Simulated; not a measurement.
In DFT-PBEsol with PAW potentials, W in the bcc (W type) structure (Im-3m) relaxes to a = 3.155 Å.

Electronic character: metallic (no gap). Gap from PBEsol with spin–orbit coupling: none (metallic).

An equation-of-state fit gives a bulk modulus of 324 GPa. The relaxed-ion elastic constants in GPa are C11 = 548, C12 = 211, C44 = 150. The elastic constants imply a Debye temperature near 377 K.

Measured, for comparison: a (Å) 3.160 [static lattice; 0 K; as given in Daniel Mejia-Rodriguez, S. B. Trickey, Physical review. B. (2018), arXiv:1807.09216] against 3.155; B₀ (GPa) 312 [static lattice; 0 K; as given in Vázquez-Parga, Fernández-Martínez, Viñes, J. Chem. Theory Comput. (2023), doi:10.1021/acs.jctc.3c00612] against 324; C11 (GPa) 533 [0 K or low temperature; 0 K; as given in Rui Wang, Xiaoxiao Ma, Linfeng Zhang et al., Physical Review Materials (2022), arXiv:2209.12322] against 548. The calculation is for a static lattice.

The PBEsol relaxation kept the symmetry of its start. The run is not spin-polarised. As this level gives no gap, shear constants depend on the k-mesh and smearing (Fermi–Dirac, 0.1 eV here). Spin–orbit coupling is left out wherever it is not named.

Potentials: the earlier of the program's two PAW sets. The files were generated under PBE; for other functionals the program regenerates the frozen cores, and for LDA and PBEsol the local potential too.
